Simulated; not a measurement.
Results of PBEsol (PAW) for bcc Rb.

Numerical settings: plane-wave cutoff 520 eV, 14×14×14 k mesh, Fermi–Dirac smearing 0.05 eV, scalar-relativistic PAW data made under PBE.

Pressure at four volumes; x = ln(V/86.369 Å³). One pressure is withheld.

| V (Å³/atom) | x | P (GPa) |
|---|---|---|
| 81.187 | -0.0619 | 0.205 |
| 86.369 | 0.0000 | 0.000 |
| 89.824 | 0.0392 | -0.107 |
| 91.551 | 0.0583 | ? |

Problem. Pass a parabola P(x) through the three rows shown, estimate the bulk modulus and its pressure derivative near zero pressure, and predict the withheld pressure.

Solution. Slopes between the rows: (0.000 − (0.205))/(0.0000 − (-0.0619)) = -3.31 and (-0.107 − (0.000))/(0.0392 − (0.0000)) = -2.73 GPa. Their difference over the span 0.1011 is c = 0.58/0.1011 = 5.7 GPa, so P(x) = 0.205 + (-3.31)(x − (-0.0619)) + 5.7 (x − (-0.0619))(x − (0.0000)). At the middle row B = −dP/dx = −[-3.31 + 5.7 × 0.0619] = 3.0 GPa, and B′ = dB/dP = 2c/B = 3.8. At x = 0.0583 the parabola gives -0.153 GPa; the run gives -0.154 GPa. The Birch–Murnaghan fit to the energies at all volumes has B0 = 2.9 GPa and B′ = 3.7.

Measured, for comparison: bulk modulus 2.9 GPa (corrected for temperature and zero-point phonon effects, sources range from 2.9 to 3.6; as tabulated in Levämäki et al. (2014), arXiv:1402.3671). The computed and measured bulk moduli agree to the two digits shown.
